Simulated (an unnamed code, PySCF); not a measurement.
System: pyrrole, C4H5N, net charge 0, singlet state. SMILES: c1cc[nH]c1
Geometry: optimised at B3LYP-D3(BJ)/def2-TZVP (unnamed code).

Wanted: enthalpy of formation at 298 K, in kcal/mol. Conventions: UHF or UKS for open shells; spin-orbit terms left out; no dispersion term unless named; non-relativistic. First-principles rows: single points at B3LYP-D3(BJ) geometries (unnamed code), with unscaled harmonic terms from B3LYP/6-31G* at its own minima, enthalpies of formation by atomisation with measured atoms.

```tsv
species	coefficient	E at BP86/def2-SVP (PySCF), Eh	E at wB97X-V/def2-TZVPD (unnamed code), Eh	H(298 K) - E, kcal/mol
c1cc[nH]c1	+1	-210.01937	-210.18696	54.94
C atom	-4	-37.80175	-37.84665	-
H atom	-5	-0.49913	-0.50049	-
N atom	-1	-54.52739	-54.58636	-
```

The atoms take no thermal term, since their enthalpies of formation at 0 K are used: the result is the sum of coefficient times E, plus the molecule's thermal term, plus number times (enthalpy of formation minus H(298) - H(0)) over the atoms. Measured values of the atoms (G2/97 table in ASE), kcal/mol:

| atom | number | enthalpy of formation of the gas at 0 K | H(298) - H(0) of the element's standard state |
|---|---|---|---|
| C | 4 | 169.98 | 0.25 |
| H | 5 | 51.63 | 1.01 |
| N | 1 | 112.53 | 1.04 |

Measured values: G2/97 table in ASE (Curtiss et al.); they hold spin-orbit and core effects, anharmonicity. For c1cc[nH]c1 (enthalpy of formation at 298 K) the tabulated value and RI-MP2/CBS(cc-pVTZ,cc-pVQZ)+[CCSD(T)-MP2]/cc-pVTZ (unnamed code) part by 3.6 kcal/mol: pyrrole is a rigid ring with a single conformer, so terms missing from the calculation, such as core correlation, are a likely cause.  Value to compare with, the measured value: 25.9 kcal/mol. 1 Eh = 627.5095 kcal/mol.

**Question.** Compute it at each level from the table, and compare with the measured value.

**Answer.** 
- BP86/def2-SVP: the sum of coefficient times E is -1.78933 Eh, or -1122.82 kcal/mol; the thermal terms add 54.94; the atoms' measured terms add 1043.51. Result: -24.4 kcal/mol. Its error against the measured value is -50.3 kcal/mol.
- wB97X-V/def2-TZVPD: the sum of coefficient times E is -1.71155 Eh, or -1074.01 kcal/mol; the thermal terms add 54.94; the atoms' measured terms add 1043.51. Result: 24.4 kcal/mol. Its error against the measured value is -1.5 kcal/mol.
